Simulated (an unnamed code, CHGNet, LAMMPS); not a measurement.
# fcc Au, elastic constant C44

Reference value: 45.4 GPa (measured, 0 K, extrapolated to 0 K; zero-point effects included; as tabulated in Malica and Corso (2021), arXiv:2109.00459).

Problem. What do Lennard-Jones jacobson2022, CHGNet 0.3.0, LDA, PBE, PBEsol, r²SCAN, HSE06 give, and how far is each from the reference?

Solution. 
| level (code) | value (GPa) | cell (Å³/atom) | difference (%) |
|---|---|---|---|
| Lennard-Jones jacobson2022 (LAMMPS) | 233 | 16.84 | +413 |
| CHGNet 0.3.0 | 8.88 | 18.15 | -80 |
| LDA (unnamed code) | 40.9 | 16.58 | -9.9 |
| PBE (unnamed code) | 30.3 | 17.98 | -33 |
| PBEsol (unnamed code) | 39.6 | 17.02 | -12.8 |
| r²SCAN (unnamed code) | 31.7 | 17.55 | -30 |
| HSE06 (unnamed code) | 32.4 | 17.56 | -29 |

Leaving aside Lennard-Jones jacobson2022 (a pair potential fitted to the lattice constant and cohesive energy, not to elastic constants): Closest of the ranked levels: LDA (-9.9 %). Among them CHGNet 0.3.0 (-80 %) misses by most. Within 20 %: LDA, PBEsol. All 6 of these ranked levels lie below the reference.

The measured value isn't corrected to a static lattice, so vibrations enter the comparison.  Density-functional levels without +SOC have no spin–orbit coupling. HSE06: hybrids on metals are sensitive to the k mesh. Each level is taken at its own relaxed cell. Cutoffs and k meshes differ between the levels. The unnamed code's density-functional and Hartree–Fock values are scalar-relativistic unless marked +SOC, with PAW data made under PBE.

Empirical potentials (Lennard-Jones jacobson2022) are fitted to chosen data: where that held the value shown, agreement is built in, and what lay outside the fit can be far off. Machine-learned potentials (CHGNet 0.3.0) are trained on DFT data: a solid inside that data is no test of them.

Differences are worked out from the printed values.

The unnamed code is an electronic-structure program.
